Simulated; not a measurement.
A calculation on tetradymite Bi2Se3 returned lattice constant a 4.144 Å, lattice parameter c 28.475 Å, equilibrium volume per atom 28.23 Å³/atom, formation enthalpy -0.402 eV/atom.

For reference: lattice constant a 4.143 Å (measured, temperature not stated, not corrected to a static lattice; as tabulated in Luo et al. (2012), arXiv:1308.1523); lattice parameter c 28.636 Å (measured, temperature not stated, no zero-point or thermal correction; as tabulated in Luo et al. (2012), arXiv:1308.1523); formation enthalpy -0.291 ± 0.007 eV/atom (measured, 298 K, copied from a table, unchecked, not corrected to a static lattice; as tabulated in Wang et al. (2021), doi:10.1038/s41598-021-94550-5).

**Question.** Which level of theory produced these numbers?
(A) r²SCAN-D4
(B) PBE-D3(BJ)
(C) PBE
(D) LDA

**Answer.** B, PBE-D3(BJ)

The others give: PBE 4.190 Å, 31.380 Å, 31.88 Å³/atom, -0.392 eV/atom; LDA 4.104 Å, 27.918 Å, 27.15 Å³/atom, -0.366 eV/atom; r²SCAN-D4 4.149 Å, 29.497 Å, 29.31 Å³/atom, -0.440 eV/atom.

Unless a cell is named, each level is at its own relaxed cell (LDA 27.15, PBE 31.88, PBE-D3(BJ) 28.23, r²SCAN-D4 29.31 Å³/atom).

Caveats: the cell comes from a level without a dispersion term, which matters for the spacing of layers, chains or molecules (PBE, LDA). The program's density-functional and Hartree–Fock values are scalar-relativistic unless marked +SOC, with PAW data made under PBE.
